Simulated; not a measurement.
**NH4+ (singlet): inputs that go wrong at scale of all distances = 0.864**

3 inputs are run for NH4+ (singlet) as typed; the log has to tell whether the result can be used and what must change.

The runs use an electronic-structure code, Gaussian basis; the settings change from run to run.

18 further runs of the same task are left out: 17 that didn't finish, 1 set aside as unsound or not needed.

### Step 1. The geometry

The geometry derives from a PBE0/def2-TZVP stationary point (not a proven minimum). All distances are scaled together.

5 atoms, charge 1, spin multiplicity 1.

Atoms are counted from 1 here; the program's logs count them from 0.

Bond lengths: N1–H2 0.884 Å, N1–H3 0.884 Å, N1–H4 0.884 Å, N1–H5 0.884 Å. Angles: H2–N1–H3 109.5°, H2–N1–H4 109.5°, H2–N1–H5 109.5°, H3–N1–H4 109.5°, H3–N1–H5 109.5°, H4–N1–H5 109.5°.

As a file:

```xyz
5

N     0.00000    0.00000    0.00000
H     0.51006    0.51175    0.50994
H    -0.51228   -0.50824    0.51121
H    -0.50888    0.50941   -0.51345
H     0.51111   -0.51292   -0.50771
```

### Step 2. Input 1

in.yaml reads:

```yaml
crystal:
  periodic: [false, false, false]
  atoms:
    - {symbol: N, position_ang: [0.000000, 0.000000, 0.000000]}
    - {symbol: H, position_ang: [0.510057, 0.511749, 0.509945]}
    - {symbol: H, position_ang: [-0.512284, -0.508245, 0.511215]}
    - {symbol: H, position_ang: [-0.508881, 0.509412, -0.513447]}
    - {symbol: H, position_ang: [0.511109, -0.512917, -0.507713]}
basis:
  gaussian: {orbitals: 6-31G}
total_charge: 1
correlation: {active_space: {window: {electrons: 8, orbitals: 4}, states: [{multiplicity: 1, weights: [0.5, 0.5]}]}}
scf: {lower_state_search: off}
```

On the command line:

```bash
dft run in.yaml --threads 1 --pin off --events-out ev --progress --plain --max-ram 2393MiB
```

Standard output:

```text
Functional definition: HF
  name "HF"
  cite "Fock, Z. Phys. 61, 126 (1930) doi:10.1007/BF01340294"
  parent pbe
  exchange = exact_x
  correlation = 0
these checks for a lower state are left out or cut short: stability, starts, cluster_reference, orbital_swaps, neighbouring_geometries, increment
394 factors; integrals over basis functions are off by at most 3.7e-8 eV
mean field evaluation 1: about -1532.3125 eV, gradient 4.5e1 eV
mean field evaluation 2: about -1532.3116 eV, gradient 4.5e1 eV
mean field evaluation 4: about -1535.9077 eV, gradient 1.3e0 eV
mean field evaluation 8: about -1535.9120 eV, gradient 1.2e-6 eV
mean field -1535.91198358 eV, -56.4437243182 hartree, gradient 1.2e-6 eV, S^2 0.000000; 0 other end points of the search recorded, 0 dependent functions left out
reference -1535.91198358 eV, -56.4437243182 hartree; 5, 5 occupied and 12, 12 virtual orbitals, 394 factors
Error: 2 states are sought, and the space of determinants holds 1 states of this symmetry and spin
```

Wall time 0.12 s (1 thread of AMD EPYC 7R43, shared host).

What is wrong: The run stopped with an error. It says: «2 states are sought, and the space of determinants holds 1 states of this symmetry and spin». Cure: ask for fewer states or enlarge the space.

### Step 3. Input 2

in.yaml reads:

```yaml
crystal:
  periodic: [false, false, false]
  atoms:
    - {symbol: N, position_ang: [0.000000, 0.000000, 0.000000]}
    - {symbol: H, position_ang: [0.510057, 0.511749, 0.509945]}
    - {symbol: H, position_ang: [-0.512284, -0.508245, 0.511215]}
    - {symbol: H, position_ang: [-0.508881, 0.509412, -0.513447]}
    - {symbol: H, position_ang: [0.511109, -0.512917, -0.507713]}
basis:
  gaussian: {orbitals: STO-3G}
total_charge: 1
magnetization: {spin_polarized: false, initial_magnetization: 1}
correlation: {method: fic_mrcisd_q_relaxed, electrons: all, active_space: {window: {electrons: 2, orbitals: 4}, states: [{multiplicity: 1, weights: [0.5, 1, 1]}], root: 2}}
accuracy: high
scf: {lower_state_search: off}
```

Launched as before.

Standard output:

```text
Error: a molecule whose nuclei and cores have a total charge of 11 cannot have a net charge of 1 together with 1 unpaired electrons
```

Wall time 0.03 s (1 thread of AMD EPYC 7R43, shared host).

Diagnosis: The run was refused. The number of unpaired electrons doesn't fit the electron count. To mend it, make charge and initial_magnetization agree.

### Step 4. Input 3

in.yaml reads:

```yaml
crystal:
  periodic: [false, false, false]
  atoms:
    - {symbol: N, position_ang: [0.000000, 0.000000, 0.000000]}
    - {symbol: H, position_ang: [0.510057, 0.511749, 0.509945]}
    - {symbol: H, position_ang: [-0.512284, -0.508245, 0.511215]}
    - {symbol: H, position_ang: [-0.508881, 0.509412, -0.513447]}
    - {symbol: H, position_ang: [0.511109, -0.512917, -0.507713]}
basis:
  gaussian: {orbitals: def2-SVP}
total_charge: 1
magnetization: {spin_polarized: false, initial_magnetization: 1}
correlation: {method: ccsd_t, electrons: outside_noble_gas}
accuracy: high
scf: {lower_state_search: off}
output: {forces: true}
```

Same command.

Standard output:

```text
Error: a molecule whose nuclei and cores have a total charge of 11 cannot have a net charge of 1 together with 1 unpaired electrons
```

Wall time 0.03 s (1 thread of AMD EPYC 7R43, shared host).

Diagnosis: The run was refused. The number of unpaired electrons doesn't fit the electron count. To mend it, make charge and initial_magnetization agree.

### Step 5. Summary

| input | level | ended | cause | time |
| --- | --- | --- | --- | --- |
| 1 | CASSCF(8,4)/6-31G | stopped by an error | 2 states are sought, and the space of determinants holds 1 states of this symmetry and spin | 0.12 s |
| 2 | MRCISD+Q(relaxed)(2,4)/STO-3G | refused | the number of unpaired electrons doesn't fit the electron count | 0.03 s |
| 3 | CCSD(T) on ROHF/def2-SVP | refused | the number of unpaired electrons doesn't fit the electron count | 0.03 s |

1 stopped by an error, 2 refused.
